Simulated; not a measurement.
With the unnamed program at the r²SCAN level (PAW), PdS2 in the orthorhombic phase (Pbca; Pd on 4a, S on 8c) relaxes to a = 5.480 Å, b = 5.568 Å, c = 7.891 Å. Pd has 4 nearest neighbours from 2.33 Å (square planar). Against the elements it lies at -0.35 eV/atom, with no fitted shifts.

It is gapped at this level: 0.37 eV (indirect).

Measured, for comparison: gap (eV) 0.70 [indirect, bulk, cited; temperature not stated; as given in Two-dimensional noble-metal chalcogenides and phosphochalcogenides, Angew. Chem. Int. Ed. (2020), anie201914886, PMC7463173] against 0.37 (no spin–orbit coupling). The calculation is for a static lattice.

The first step of the workflow began from a Materials Project structure, measured or hypothetical; the Crystallography Open Database files this formula in space group No. 61, but the cells were not matched. Its standing as an ambient phase is unchecked. The cell was relaxed with r²SCAN under the symmetry of its start; whether a distortion lowers the energy is not shown. The run is not spin-polarised. A crystal of weakly bound layers computed without a dispersion correction: the cell and the soft elastic constants depend strongly on that. The references are the lowest solids computed at this level, not always the standard phases. Scalar-relativistic: spin–orbit coupling is off unless named, which matters more the heavier the elements.

Potentials: the later of the program's two PAW sets.
